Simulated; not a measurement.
# CH4O (triplet): one geometry, many settings at distance O1–H3 along a hydrogen transfer = 1.123 Å

Aim: run CH4O (triplet) at one geometry under a spread of methods and options, and see what each costs and gives.

Method: the settings change from run to run; program: unnamed code, Gaussian basis.

5 further runs of the same task are left out: 5 that didn't finish.

## Step 1: The geometry

The geometry derives from fragments relaxed apart (PBE0/def2-TZVP) and kept rigid, so it is no stationary point. A hydrogen atom is moved between rigid fragments.

6 atoms, charge 0, spin multiplicity 3.

Atoms are counted from 1 here; the program's logs count them from 0.

Bond lengths: O1–H2 0.960 Å, O1–H3 1.123 Å, C4–H5 1.079 Å, C4–H6 1.079 Å. Angles: H2–O1–H3 105.1°, H5–C4–H6 134.8°.

## Step 2: MRCISD+Q(relaxed)(4,7)/STO-3G

Input file in.yaml:

```yaml
crystal:
  periodic: [false, false, false]
  atoms:
    - {symbol: O, position_ang: [-1.201799, -0.029147, 0.000000]}
    - {symbol: H, position_ang: [-1.451108, 0.897428, 0.000000]}
    - {symbol: H, position_ang: [-0.078799, -0.029147, 0.000000]}
    - {symbol: C, position_ang: [1.421201, -0.029147, 0.000000]}
    - {symbol: H, position_ang: [1.835669, -0.029147, 0.996161]}
    - {symbol: H, position_ang: [1.835669, -0.029147, -0.996161]}
basis:
  gaussian: {orbitals: STO-3G}
magnetization: {spin_polarized: false, initial_magnetization: 2}
correlation: {method: fic_mrcisd_q_relaxed, electrons: valence, active_space: {window: {electrons: 4, orbitals: 7}}}
```

On the command line:

```
> dft run in.yaml --threads 1 --pin off --events-out ev --progress --plain --max-ram 2393MiB
```

The log of the run:

```text
Functional definition: HF
  name "HF"
  cite "Fock, Z. Phys. 61, 126 (1930) doi:10.1007/BF01340294"
  parent pbe
  exchange = exact_x
  correlation = 0
181 factors; integrals over basis functions are off by at most 2.6e-5 eV
mean field evaluation 1: about -3082.7381 eV, gradient 2.0e1 eV
mean field evaluation 2: about -3082.7925 eV, gradient 2.0e1 eV
mean field evaluation 4: about -3084.7193 eV, gradient 2.2e0 eV
mean field evaluation 8: about -3084.7786 eV, gradient 4.3e-2 eV
mean field -3084.77864210 eV, -113.3635241591 hartree, gradient 1.2e-6 eV, S^2 2.000000; 0 other end points of the search recorded, 0 dependent functions left out
reference -3084.77864210 eV, -113.3635241591 hartree; 10, 8 occupied and 4, 6 virtual orbitals, 181 factors
state -3085.77902174 eV, -113.4002874327 hartree
contracted CI cycle   1: correlation -0.00000000 eV, -0.0000000000 hartree, residual 1.00e1 eV
contracted CI cycle   2: correlation -1.90742950 eV, -0.0700967411 hartree, residual 2.67e0 eV
contracted CI cycle   3: correlation -2.04675518 eV, -0.0752168657 hartree, residual 7.68e-1 eV
contracted CI cycle   4: correlation -2.05848779 eV, -0.0756480311 hartree, residual 2.63e-1 eV
contracted CI cycle   5: correlation -2.05988709 eV, -0.0756994544 hartree, residual 8.65e-2 eV
contracted CI cycle   6: correlation -2.06005656 eV, -0.0757056822 hartree, residual 3.12e-2 eV
contracted CI cycle   7: correlation -2.06008519 eV, -0.0757067344 hartree, residual 1.27e-2 eV
contracted CI cycle   8: correlation -2.06008882 eV, -0.0757068676 hartree, residual 5.57e-3 eV
contracted CI cycle   9: correlation -2.06008946 eV, -0.0757068913 hartree, residual 2.27e-3 eV
contracted CI cycle  10: correlation -2.06008956 eV, -0.0757068951 hartree, residual 8.73e-4 eV
state -3085.77902174 eV, -113.4002874327 hartree; corrected -3087.93688367 eV, -113.4795873959 hartree
Total energy: -3087.93688367 eV, -113.4795873959 hartree
```

Run time: 1.2 s. Hardware: 1 thread of Intel Xeon Platinum 8175M at 2.50GHz, shared host.

From the report: 261 determinants; active occupations 1.96, 1.00, 1.00, 0.04, 0.00, 0.00, 0.00.

## Step 3: HF/cc-pVDZ

Edit in.yaml of step 2 so:

```diff
@@ -10,4 +10,5 @@
 basis:
-  gaussian: {orbitals: STO-3G}
+  gaussian: {orbitals: cc-pVDZ}
 magnetization: {spin_polarized: false, initial_magnetization: 2}
-correlation: {method: fic_mrcisd_q_relaxed, electrons: valence, active_space: {window: {electrons: 4, orbitals: 7}}}
+hamiltonian: {xc: hf}
+output: {orbitals: {seedname: orbitals}}
```

Launched as before.

The log of the run:

```text
Functional definition: HF
  name "HF"
  cite "Fock, Z. Phys. 61, 126 (1930) doi:10.1007/BF01340294"
  parent pbe
  exchange = exact_x
  correlation = 0
434 factors; integrals over basis functions are off by at most 1.6e-3 eV
mean field evaluation 1: about -3124.4785 eV, gradient 3.0e1 eV
mean field evaluation 2: about -3124.4789 eV, gradient 3.0e1 eV
mean field evaluation 4: about -3126.7637 eV, gradient 3.4e0 eV
mean field evaluation 8: about -3126.8553 eV, gradient 1.0e-1 eV
mean field -3126.85538511 eV, -114.9098159440 hartree, gradient 8.8e-6 eV, S^2 2.000000; 0 other end points of the search recorded, 0 dependent functions left out
reference -3126.85538511 eV, -114.9098159440 hartree; 10, 8 occupied and 38, 40 virtual orbitals, 434 factors
Total energy: -3126.85538511 eV, -114.9098159440 hartree
```

It took 0.3 s on 1 thread of Intel Xeon Platinum 8175M at 2.50GHz, shared host.

## Step 4: BCCD on ROHF/STO-3G

Edit in.yaml of step 3 so:

```diff
@@ -10,5 +10,4 @@
 basis:
-  gaussian: {orbitals: cc-pVDZ}
+  gaussian: {orbitals: STO-3G}
 magnetization: {spin_polarized: false, initial_magnetization: 2}
-hamiltonian: {xc: hf}
-output: {orbitals: {seedname: orbitals}}
+correlation: {method: bccd, electrons: outside_noble_gas, diis_vectors: 1}
```

The command is unchanged.

The log of the run, shortened:

```text
Functional definition: HF
  name "HF"
  cite "Fock, Z. Phys. 61, 126 (1930) doi:10.1007/BF01340294"
  parent pbe
[...]
181 factors; integrals over basis functions are off by at most 2.6e-5 eV
[...]
mean field -3084.77864210 eV, -113.3635241591 hartree, gradient 1.2e-6 eV, S^2 2.000000; 1 other end points of the search recorded, 0 dependent functions left out
determinant -3084.77864210 eV, -113.3635241591 hartree, with singles and doubles -3087.89338942 eV, -113.4779890120 hartree
determinant -3082.63572195 eV, -113.2847732960 hartree, with singles and doubles -3085.38355392 eV, -113.3857542585 hartree
2 core orbitals not correlated: weight in the atoms' cores, before any rotation towards them, 1.000 or more for the frozen orbitals, at most 0.000 for the correlated occupied ones
reference -3084.77864210 eV, -113.3635241591 hartree; 8, 6 occupied and 4, 6 virtual orbitals, 181 factors
second order -1.94639487 eV of doubles, -0.15914430 eV of singles
cycle   1  -3.12909365 eV  change   -1.4e-2 eV  update   1.2e-2
[...]
cycle  15  -3.11296677 eV  change   -1.8e-6 eV  update   4.7e-6
Total energy: -3087.89160887 eV, -113.4779235778 hartree
```

Run time: 0.45 s. Hardware: 1 thread of Intel Xeon Platinum 8175M at 2.50GHz, shared host.

From the report: correlation -3.1130 eV; largest double amplitude 0.07.

## Step 5: MP2 on UHF/cc-pVDZ

Edit in.yaml of step 4 so:

```diff
@@ -10,4 +10,6 @@
 basis:
-  gaussian: {orbitals: STO-3G}
-magnetization: {spin_polarized: false, initial_magnetization: 2}
-correlation: {method: bccd, electrons: outside_noble_gas, diis_vectors: 1}
+  gaussian: {orbitals: cc-pVDZ}
+magnetization: {spin_polarized: true, initial_magnetization: 2}
+correlation: {method: mp2, electrons: valence}
+accuracy: high
+scf: {lower_state_search: full}
```

Launched as before.

The log of the run, shortened:

```text
Functional definition: HF
  name "HF"
  cite "Fock, Z. Phys. 61, 126 (1930) doi:10.1007/BF01340294"
  parent pbe
[...]
1006 factors; integrals over basis functions are off by at most 3.5e-9 eV
[...]
mean field -3127.14833952 eV, -114.9205818200 hartree, gradient 2.4e-8 eV, S^2 2.040848; 5 other end points of the search recorded, 0 dependent functions left out
2 core orbitals not correlated: weight in the atoms' cores, before any rotation towards them, 1.000 or more for the frozen orbitals, at most 0.000 for the correlated occupied ones
reference -3127.14833952 eV, -114.9205818200 hartree; 8, 6 occupied and 38, 40 virtual orbitals, 1006 factors
second order -8.35063161 eV of doubles, -0.00000000 eV of singles
Total energy: -3135.49897113 eV, -115.2274618716 hartree
```

It took 1.3 s on 1 thread of Intel Xeon Platinum 8175M at 2.50GHz, shared host.

From the report: ⟨S²⟩ of the determinant 2.041 (pure triplet: 2.00).

## Step 6: NEVPT4(SD)(6,4)/6-31G

Edit in.yaml of step 5 so:

```diff
@@ -10,6 +10,5 @@
 basis:
-  gaussian: {orbitals: cc-pVDZ}
-magnetization: {spin_polarized: true, initial_magnetization: 2}
-correlation: {method: mp2, electrons: valence}
-accuracy: high
-scf: {lower_state_search: full}
+  gaussian: {orbitals: 6-31G, fitting: {mean_field: def2-universal-jkfit}}
+magnetization: {spin_polarized: false, initial_magnetization: 2}
+correlation: {method: fic_nevpt4_sd, electrons: outside_noble_gas, active_space: {window: {electrons: 6, orbitals: 4}}}
+scf: {lower_state_search: light}
```

Launched as before.

The log of the run:

```text
Functional definition: HF
  name "HF"
  cite "Fock, Z. Phys. 61, 126 (1930) doi:10.1007/BF01340294"
  parent pbe
  exchange = exact_x
  correlation = 0
224 factors; integrals over basis functions are off by at most 4.2e-2 eV
mean field evaluation 1: about -3123.0832 eV, gradient 3.0e1 eV
mean field evaluation 2: about -3124.2127 eV, gradient 2.3e1 eV
mean field evaluation 4: about -3125.3993 eV, gradient 8.3e-1 eV
mean field evaluation 8: about -3125.4111 eV, gradient 1.6e-6 eV
mean field -3125.41107046 eV, -114.8567383599 hartree, gradient 1.6e-6 eV, S^2 2.000000; 0 other end points of the search recorded, 0 dependent functions left out
reference -3125.41107046 eV, -114.8567383599 hartree; 10, 8 occupied and 16, 18 virtual orbitals, 224 factors
state -3125.41160978 eV, -114.8567581794 hartree
state -3125.41160978 eV, -114.8567581794 hartree; corrected -3131.33654966 eV, -115.0744957038 hartree
WARN: 2 active orbitals are nearly empty or full. The corrections depend on them more than the energy does, and are more stable in an active space without them
Total energy: -3131.33654966 eV, -115.0744957038 hartree
```

Wall time 0.42 s (1 thread of Intel Xeon Platinum 8175M at 2.50GHz, shared host).

From the report: 16 determinants; active occupations 2.00, 2.00, 1.00, 1.00. The report marks this result as in doubt.

## Step 7: HF/cc-pVDZ

Edit in.yaml of step 6 so:

```diff
@@ -10,5 +10,6 @@
 basis:
-  gaussian: {orbitals: 6-31G, fitting: {mean_field: def2-universal-jkfit}}
+  gaussian: {orbitals: cc-pVDZ, point_charges: [{charge: 0.50, position_ang: [6.823, 0.985, -0.303]}]}
 magnetization: {spin_polarized: false, initial_magnetization: 2}
-correlation: {method: fic_nevpt4_sd, electrons: outside_noble_gas, active_space: {window: {electrons: 6, orbitals: 4}}}
-scf: {lower_state_search: light}
+hamiltonian: {xc: hf}
+accuracy: high
+output: {forces: true, orbitals: {seedname: orbitals}}
```

Launched as before.

The log of the run, shortened:

```text
Functional definition: HF
  name "HF"
  cite "Fock, Z. Phys. 61, 126 (1930) doi:10.1007/BF01340294"
  parent pbe
[...]
1006 factors; integrals over basis functions are off by at most 3.5e-9 eV
[...]
mean field -3126.77887228 eV, -114.9070041493 hartree, gradient 2.9e-8 eV, S^2 2.000000; 0 other end points of the search recorded, 0 dependent functions left out
[...]
reference -3126.77887228 eV, -114.9070041493 hartree; 10, 8 occupied and 38, 40 virtual orbitals, 1006 factors
Total energy: -3126.77887228 eV, -114.9070041493 hartree
Atom 0 at    -1.201799    -0.029147     0.000000 Å, force     3.871114     0.393446    -0.002392 eV/Å
Atom 1 at    -1.451108     0.897428     0.000000 Å, force     0.381673    -0.566737     0.001154 eV/Å
Atom 2 at    -0.078799    -0.029147     0.000000 Å, force    -5.505446     0.143398     0.001118 eV/Å
Atom 3 at     1.421201    -0.029147     0.000000 Å, force     0.873922     0.070644     0.000103 eV/Å
Atom 4 at     1.835669    -0.029147     0.996161 Å, force     0.180664    -0.021028    -0.063732 eV/Å
Atom 5 at     1.835669    -0.029147    -0.996161 Å, force     0.178249    -0.021707     0.064731 eV/Å
Dipole moment:     0.475569     0.320912     0.001902 e Å
```

Run time: 1.1 s. Hardware: 1 thread of Intel Xeon Platinum 8175M at 2.50GHz, shared host.

## Step 8: CASSCF(14,9)/6-31G*

Edit in.yaml of step 7 so:

```diff
@@ -10,6 +10,5 @@
 basis:
-  gaussian: {orbitals: cc-pVDZ, point_charges: [{charge: 0.50, position_ang: [6.823, 0.985, -0.303]}]}
+  gaussian: {orbitals: "6-31G*"}
 magnetization: {spin_polarized: false, initial_magnetization: 2}
-hamiltonian: {xc: hf}
-accuracy: high
-output: {forces: true, orbitals: {seedname: orbitals}}
+correlation: {active_space: {window: {electrons: 14, orbitals: 9}}}
+scf: {lower_state_search: light}
```

The command is unchanged.

The log of the run:

```text
Functional definition: HF
  name "HF"
  cite "Fock, Z. Phys. 61, 126 (1930) doi:10.1007/BF01340294"
  parent pbe
  exchange = exact_x
  correlation = 0
395 factors; integrals over basis functions are off by at most 7.5e-4 eV
mean field evaluation 1: about -3123.9133 eV, gradient 3.1e1 eV
mean field evaluation 2: about -3123.9149 eV, gradient 3.1e1 eV
mean field evaluation 4: about -3126.1903 eV, gradient 3.3e0 eV
mean field evaluation 8: about -3126.2759 eV, gradient 1.0e-1 eV
mean field -3126.27604206 eV, -114.8885254798 hartree, gradient 4.9e-6 eV, S^2 2.000000; 0 other end points of the search recorded, 0 dependent functions left out
reference -3126.27604206 eV, -114.8885254798 hartree; 10, 8 occupied and 28, 30 virtual orbitals, 395 factors
state -3127.14085675 eV, -114.9203068332 hartree
Total energy: -3127.14085675 eV, -114.9203068332 hartree
```

Run time: 2.6 s. Hardware: 1 thread of Intel Xeon Platinum 8175M at 2.50GHz, shared host.

From the report: 1,296 determinants; active occupations 2.00, 2.00, 2.00, 2.00, 2.00, 1.97, 1.00, 1.00, 0.03.

## Step 9: BCCD(T)/cc-pVDZ

Edit in.yaml of step 8 so:

```diff
@@ -10,5 +10,6 @@
 basis:
-  gaussian: {orbitals: "6-31G*"}
-magnetization: {spin_polarized: false, initial_magnetization: 2}
-correlation: {active_space: {window: {electrons: 14, orbitals: 9}}}
-scf: {lower_state_search: light}
+  gaussian: {orbitals: cc-pVDZ, point_charges: [{charge: -0.50, position_ang: [6.319, 0.193, -0.250]}]}
+magnetization: {spin_polarized: true, initial_magnetization: 2}
+hamiltonian: {xc: {name: PBE}}
+correlation: {method: bccd_t, electrons: outside_noble_gas}
+output: {forces: true}
```

Launched as before.

The log of the run, shortened:

```text
Functional definition: PBE
  name "PBE"
  cite "Perdew, Burke & Ernzerhof, Phys. Rev. Lett. 77, 3865 (1996) doi:10.1103/PhysRevLett.77.3865"
  parent pbe
[...]
434 factors; integrals over basis functions are off by at most 1.6e-3 eV
[...]
mean field -3140.92632489 eV, -115.4269134434 hartree, gradient 8.0e-6 eV, S^2 2.007275; 3 other end points of the search recorded, 0 dependent functions left out
2 core orbitals not correlated: weight in the atoms' cores, before any rotation towards them, 1.000 or more for the frozen orbitals, at most 0.000 for the correlated occupied ones
reference -3126.65965566 eV, -114.9026230195 hartree; 8, 6 occupied and 38, 40 virtual orbitals, 434 factors
second order -8.83725188 eV of doubles, -0.36121756 eV of singles
cycle   1  -9.41164999 eV  change   -2.1e-1 eV  update   6.4e-2
[...]
cycle  12  -9.70226957 eV  change    1.5e-6 eV  update   2.7e-6
perturbative correction -0.18774928 eV, -0.0068996590 hartree
[...]
Total energy: -3136.54967452 eV, -115.2660745089 hartree
Atom 0 at    -1.201799    -0.029147     0.000000 Å, force     2.222397    -0.907813     0.002115 eV/Å
Atom 1 at    -1.451108     0.897428     0.000000 Å, force     0.300343     0.635941    -0.000984 eV/Å
Atom 2 at    -0.078799    -0.029147     0.000000 Å, force    -2.865510     0.186947    -0.000875 eV/Å
Atom 3 at     1.421201    -0.029147     0.000000 Å, force    -0.411577     0.112222     0.000281 eV/Å
Atom 4 at     1.835669    -0.029147     0.996161 Å, force     0.388936    -0.014774     0.486800 eV/Å
Atom 5 at     1.835669    -0.029147    -0.996161 Å, force     0.393389    -0.014584    -0.488272 eV/Å
Dipole moment:     0.457700     0.300235    -0.002197 e Å
```

It took 12 s on 1 thread of Intel Xeon Platinum 8175M at 2.50GHz, shared host; peak memory 0.26 GiB.

From the report: ⟨S²⟩ of the determinant 2.007 (pure triplet: 2.00); correlation -9.8900 eV; largest double amplitude 0.05.

## Step 10: The runs in one table

Where basis and cores are those of an earlier UCCSDT(Q)/cc-pVDZ run (-3136.5499 eV), and the state is the same kind, the miss against it is given. † marks a result that the program doubts.

```csv
level,correlated,functions,energy (eV),from UCCSDT(Q) (meV),time
"MRCISD+Q(relaxed)(4,7)/STO-3G",valence,14,-3087.9369,,1.2 s
HF/cc-pVDZ,,48,-3126.8554,9694.5,0.3 s
BCCD on ROHF/STO-3G,outside noble gas,14,-3087.8916,,0.45 s
MP2 on UHF/cc-pVDZ,valence,48,-3135.4990,1050.9,1.3 s
"NEVPT4(SD)(6,4)/6-31G †",outside noble gas,26,-3131.3365,,0.42 s
HF/cc-pVDZ (beside a point charge),,48,-3126.7789,,1.1 s
"CASSCF(14,9)/6-31G*",,38,-3127.1409,,2.6 s
"BCCD(T)/cc-pVDZ (beside a point charge, on PBE orbitals)",outside noble gas,48,-3136.5497,,12 s
```

## Step 11: Outcome

```
quantity                                                           value
    runs                                                               8
quickest                                               HF/cc-pVDZ, 0.3 s
 slowest  BCCD(T)/cc-pVDZ (beside a point charge, on PBE orbitals), 12 s
```

What this shows: Total energies in different bases, with other cores or another treatment of relativity can't be set against each other. BCCD(T)/cc-pVDZ (beside a point charge, on PBE orbitals) took 38 times as long as HF/cc-pVDZ; the jobs differ in more than the method. Hartree-Fock, CASSCF and CASCI lack dynamic correlation by design.
